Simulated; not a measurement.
# Al2H2 (singlet): the correlation ladder, 6-31G, part 2 of 2

Gaussian basis; 6-31G, core rule «outside noble gas», up to 10 orbitals frozen. The steps go on from the part before.

### Step 9. CISDTQ

File in.yaml:

```yaml
crystal:
  periodic: [false, false, false]
  atoms:
    - {symbol: Al, position_ang: [0.000000, 0.000000, -1.200958]}
    - {symbol: Al, position_ang: [0.000000, 0.000000, 1.344142]}
    - {symbol: H, position_ang: [0.000000, 1.418400, -1.916458]}
    - {symbol: H, position_ang: [0.000000, -1.418400, -1.916458]}
basis:
  gaussian: {orbitals: 6-31G}
correlation: {active_space: {ras: {orbitals: [4, 0, 16], electrons: 8, max_holes: 4, max_particles: 4}, fixed_orbitals: true}}
```

Run with:

```
$ dft run in.yaml --threads 1 --pin off --events-out ev --progress --plain --max-ram 2393MiB
```

What it wrote:

```text
Functional definition: HF
  name "HF"
  cite "Fock, Z. Phys. 61, 126 (1930) doi:10.1007/BF01340294"
  parent pbe
  exchange = exact_x
  correlation = 0
340 factors; integrals over basis functions are off by at most 1.5e-4 eV
mean field evaluation 1: about -13193.4359 eV, gradient 7.3e0 eV
mean field evaluation 2: about -13193.4374 eV, gradient 7.3e0 eV
mean field evaluation 4: about -13193.9496 eV, gradient 4.2e-1 eV
mean field evaluation 8: about -13193.9512 eV, gradient 2.3e-4 eV
mean field -13193.95121508 eV, -484.8687639728 hartree, gradient 1.9e-6 eV, S^2 0.000000; 0 other end points of the search recorded, 0 dependent functions left out
reference -13193.95121508 eV, -484.8687639728 hartree; 14, 14 occupied and 16, 16 virtual orbitals, 340 factors
state -13196.41114258 eV, -484.9591646410 hartree
Total energy: -13196.41114258 eV, -484.9591646410 hartree
```

Run time: 1.7 s. Hardware: 1 thread of Arm Neoverse V2, shared host.

From the report: 237,399 determinants.

### Step 10. CCSDTQ on RHF

Edit in.yaml of step 9 so:

```diff
@@ -9,2 +9,3 @@
   gaussian: {orbitals: 6-31G}
-correlation: {active_space: {ras: {orbitals: [4, 0, 16], electrons: 8, max_holes: 4, max_particles: 4}, fixed_orbitals: true}}
+magnetization: {spin_polarized: false}
+correlation: {method: ccsdtq, electrons: outside_noble_gas}
```

Launched as before.

What it wrote, cut to the lines that bear on the results:

```text
Functional definition: HF
  name "HF"
  cite "Fock, Z. Phys. 61, 126 (1930) doi:10.1007/BF01340294"
  parent pbe
[...]
611 factors; integrals over basis functions are off by at most 1.4e-7 eV
[...]
mean field -13193.95127335 eV, -484.8687661143 hartree, gradient 3.7e-6 eV, S^2 0.000000; 1 other end points of the search recorded, 0 dependent functions left out; unrestricted orbitals would lower it
determinant -13193.95127335 eV, -484.8687661143 hartree, with singles and doubles -13196.36429689 eV, -484.9574430938 hartree
determinant -13191.63398849 eV, -484.7836074665 hartree, with singles and doubles -13194.46513782 eV, -484.8876502853 hartree
10 core orbitals not correlated: weight in the atoms' cores, before any rotation towards them, 1.000 or more for the frozen orbitals, at most 0.000 for the correlated occupied ones
reference -13193.95127335 eV, -484.8687661143 hartree; 4, 4 occupied and 16, 16 virtual orbitals, 611 factors
second order -1.62969752 eV of doubles, -0.00000000 eV of singles
cycle   1  -2.10632230 eV  change   -4.8e-1 eV  update   8.1e-2
[...]
cycle  21  -2.46807239 eV  change    2.0e-8 eV  update   7.1e-7
Total energy: -13196.41934574 eV, -484.9594661017 hartree
```

Wall time 6.5 s (1 thread of Arm Neoverse V2, shared host).

From the report: correlation -2.4681 eV; T1 0.016; largest double amplitude 0.11.

### Step 11. CASSCF and MRCISD+Q, 8 electrons in 10 orbitals

Edit in.yaml of step 10 so:

```diff
@@ -9,3 +9,2 @@
   gaussian: {orbitals: 6-31G}
-magnetization: {spin_polarized: false}
-correlation: {method: ccsdtq, electrons: outside_noble_gas}
+correlation: {method: fic_mrcisd_q, electrons: outside_noble_gas, active_space: {window: {electrons: 8, orbitals: 10}, shells: [{species: Al, l: s, shell: 3}, {species: Al, l: p, shell: 3}, {species: H, l: s, shell: 1}]}}
```

Launched as before.

What it wrote, cut to the lines that bear on the results:

```text
Functional definition: HF
  name "HF"
  cite "Fock, Z. Phys. 61, 126 (1930) doi:10.1007/BF01340294"
  parent pbe
[...]
611 factors; integrals over basis functions are off by at most 1.4e-7 eV
[...]
mean field -13193.95127335 eV, -484.8687661143 hartree, gradient 3.7e-6 eV, S^2 0.000000; 0 other end points of the search recorded, 0 dependent functions left out; unrestricted orbitals would lower it
reference -13193.95127335 eV, -484.8687661143 hartree; 14, 14 occupied and 16, 16 virtual orbitals, 611 factors
state -13195.85425806 eV, -484.9386995126 hartree
contracted CI cycle   1: correlation 0.00000000 eV, 0.0000000000 hartree, residual 4.23e0 eV
contracted CI cycle   2: correlation -0.50758721 eV, -0.0186534860 hartree, residual 1.16e0 eV
contracted CI cycle   3: correlation -0.54050483 eV, -0.0198631860 hartree, residual 3.32e-1 eV
contracted CI cycle   4: correlation -0.54277990 eV, -0.0199467933 hartree, residual 9.27e-2 eV
contracted CI cycle   5: correlation -0.54298443 eV, -0.0199543097 hartree, residual 2.62e-2 eV
contracted CI cycle   6: correlation -0.54300203 eV, -0.0199549567 hartree, residual 8.55e-3 eV
contracted CI cycle   7: correlation -0.54300368 eV, -0.0199550171 hartree, residual 2.66e-3 eV
contracted CI cycle   8: correlation -0.54300383 eV, -0.0199550228 hartree, residual 8.08e-4 eV
state -13195.85425806 eV, -484.9386995126 hartree; corrected -13196.40814026 eV, -484.9590543077 hartree
Total energy: -13196.40814026 eV, -484.9590543077 hartree
Checks for a lower state left out: starts, orbital_swaps
```

Run time: 5.5 s. Hardware: 1 thread of Arm Neoverse V2, shared host; peak memory 0.51 GiB.

From the report: 11,148 determinants; active occupations 1.97, 1.97, 1.96, 1.89, 0.06, 0.05, 0.04, 0.02, 0.02, 0.01.

### Step 12. CASSCF and NEVPT2, 8 electrons in 10 orbitals

File in.yaml:

```yaml
crystal:
  periodic: [false, false, false]
  atoms:
    - {symbol: Al, position_ang: [0.000000, 0.000000, -1.200958]}
    - {symbol: Al, position_ang: [0.000000, 0.000000, 1.344142]}
    - {symbol: H, position_ang: [0.000000, 1.418400, -1.916458]}
    - {symbol: H, position_ang: [0.000000, -1.418400, -1.916458]}
basis:
  gaussian: {orbitals: 6-31G}
correlation: {method: sc_nevpt2, electrons: outside_noble_gas, active_space: {window: {electrons: 8, orbitals: 10}, shells: [{species: Al, l: s, shell: 3}, {species: Al, l: p, shell: 3}, {species: H, l: s, shell: 1}]}}
```

The command is unchanged.

What it wrote:

```text
Functional definition: HF
  name "HF"
  cite "Fock, Z. Phys. 61, 126 (1930) doi:10.1007/BF01340294"
  parent pbe
  exchange = exact_x
  correlation = 0
611 factors; integrals over basis functions are off by at most 1.4e-7 eV
mean field evaluation 1: about -13193.4356 eV, gradient 7.3e0 eV
mean field evaluation 2: about -13193.4373 eV, gradient 7.3e0 eV
mean field evaluation 4: about -13193.9496 eV, gradient 4.2e-1 eV
mean field evaluation 8: about -13193.9513 eV, gradient 3.3e-4 eV
mean field -13193.95127335 eV, -484.8687661143 hartree, gradient 3.7e-6 eV, S^2 0.000000; 0 other end points of the search recorded, 0 dependent functions left out; unrestricted orbitals would lower it
reference -13193.95127335 eV, -484.8687661143 hartree; 14, 14 occupied and 16, 16 virtual orbitals, 611 factors
state -13195.85425806 eV, -484.9386995126 hartree
state -13195.85425806 eV, -484.9386995126 hartree; corrected -13196.23768628 eV, -484.9527902396 hartree
Total energy: -13196.23768628 eV, -484.9527902396 hartree
Checks for a lower state left out: starts, orbital_swaps
```

Wall time 3.4 s (1 thread of Arm Neoverse V2, shared host).

From the report: 11,148 determinants; active occupations 1.97, 1.97, 1.96, 1.89, 0.06, 0.05, 0.04, 0.02, 0.02, 0.01.

### Step 13. Full CI

Edit in.yaml of step 12 so:

```diff
@@ -9,2 +9,2 @@
   gaussian: {orbitals: 6-31G}
-correlation: {method: sc_nevpt2, electrons: outside_noble_gas, active_space: {window: {electrons: 8, orbitals: 10}, shells: [{species: Al, l: s, shell: 3}, {species: Al, l: p, shell: 3}, {species: H, l: s, shell: 1}]}}
+correlation: {method: fci, electrons: outside_noble_gas}
```

Same command.

What it wrote:

```text
Functional definition: HF
  name "HF"
  cite "Fock, Z. Phys. 61, 126 (1930) doi:10.1007/BF01340294"
  parent pbe
  exchange = exact_x
  correlation = 0
611 factors; integrals over basis functions are off by at most 1.4e-7 eV
mean field evaluation 1: about -13193.4356 eV, gradient 7.3e0 eV
mean field evaluation 2: about -13193.4373 eV, gradient 7.3e0 eV
mean field evaluation 4: about -13193.9496 eV, gradient 4.2e-1 eV
mean field evaluation 8: about -13193.9513 eV, gradient 3.3e-4 eV
mean field -13193.95127335 eV, -484.8687661143 hartree, gradient 3.7e-6 eV, S^2 0.000000; 0 other end points of the search recorded, 0 dependent functions left out; unrestricted orbitals would lower it
10 core orbitals not correlated: weight in the atoms' cores, before any rotation towards them, 1.000 or more for the frozen orbitals, at most 0.000 for the correlated occupied ones
reference -13193.95127335 eV, -484.8687661143 hartree; 4, 4 occupied and 16, 16 virtual orbitals, 611 factors
state -13196.41948966 eV, -484.9594713905 hartree
Total energy: -13196.41948966 eV, -484.9594713905 hartree
```

Run time: 30 s. Hardware: 1 thread of Arm Neoverse V2, shared host; peak memory 0.58 GiB.

From the report: 5,884,777 determinants, symmetry A1.

### Step 14. How many determinants matter

Natural occupations of the FCI state about the gap (report; correlated orbitals 1 to 10): 1.969, 1.961, 1.945, 1.870, 0.069, 0.056, 0.038, 0.023, 0.023, 0.016. The count of effectively unpaired electrons, Σ n²(2 − n)², is 0.12; a single determinant of this spin has 0.

### Step 15. All levels against the top one

The yardstick is full CI for this spin, exact in this basis with these frozen cores. Rows without a time come out of other runs: HF, MP2 and CCSD of CCSD(T), CCSDT of CCSDT(Q), CASSCF and MRCISD of the multireference runs.

Differences are taken before rounding.

| method | energy from the lowest RHF (meV) | from FCI (meV) | time |
| --- | --- | --- | --- |
| RHF | 0.0 | +2468.3 |  |
| UHF | -219.8 | +2248.5 |  |
| RMP2 | -1629.7 | +838.6 |  |
| UMP2 | -1656.1 | +812.1 |  |
| CISD | -2256.7 | +211.5 | 0.39 s |
| RCCSD | -2413.0 | +55.2 |  |
| UCCSD | -2409.7 | +58.6 |  |
| RCCSD(T) | -2448.8 | +19.5 | 0.27 s |
| UCCSD(T) | -2445.0 | +23.3 | 1.9 s |
| BCCD(T) | -2449.1 | +19.1 | 0.3 s |
| RCCSDT | -2463.5 | +4.8 |  |
| UCCSDT | -2462.3 | +6.0 |  |
| CISDTQ | -2459.9 | +8.3 | 1.7 s |
| RCCSDT(Q) | -2466.6 | +1.7 | 0.72 s |
| UCCSDT(Q) | -2465.3 | +3.0 | 4.8 s |
| RCCSDTQ | -2468.1 | +0.1 | 6.5 s |
| CASSCF valence | -1903.0 | +565.2 |  |
| NEVPT2 valence | -2286.5 | +181.8 | 3.4 s |
| MRCISD valence | -2446.0 | +22.2 |  |
| MRCISD+Q valence | -2456.9 | +11.3 | 5.5 s |
| FCI | -2468.3 | 0 | 30 s |

Among the levels timed on like hardware and quicker than the yardstick, those that no quicker one beats, quickest first: RCCSD(T) (0.27 s, +19.5 meV); BCCD(T) (0.3 s, +19.1 meV); RCCSDT(Q) (0.72 s, +1.7 meV); RCCSDTQ (6.5 s, +0.1 meV).

### Step 16. Results

What follows sums up all 2 parts.

| quantity | value |
| --- | --- |
| FCI below the RHF energy | -2.4683 eV |
| RMP2 from FCI | +838.6 meV |
| UMP2 from FCI | +812.1 meV |
| RCCSD from FCI | +55.2 meV |
| RCCSD(T) from FCI | +19.5 meV |
| UCCSD(T) from FCI | +23.3 meV |
| RCCSDT(Q) from FCI | +1.7 meV |
| UCCSDT(Q) from FCI | +3.0 meV |
| NEVPT2 valence from FCI | +181.8 meV |
| MRCISD+Q valence from FCI | +11.3 meV |
| levels within 1 kcal/mol (43 meV) | RCCSD(T), UCCSD(T), BCCD(T), RCCSDT, UCCSDT, CISDTQ, RCCSDT(Q), UCCSDT(Q), RCCSDTQ, MRCISD valence, MRCISD+Q valence |
| T1 diagnostic | 0.015 |
| effectively unpaired electrons | 0.12 |

RCCSD(T) lands +19.5 meV from the yardstick (0.8 % of the correlation energy). One determinant dominates. Of the multireference levels listed MRCISD+Q valence comes nearest in total energy (+11.3 meV), which doesn't show that its space is the better one. These misses are within one basis, not against nature.

RCCSDTQ reaches 0.1 meV from the reference in 6.5 s, where FCI took 30 s; the quickest level in the cost chart, RCCSD(T), takes 0.27 s and misses by 19.5 meV.
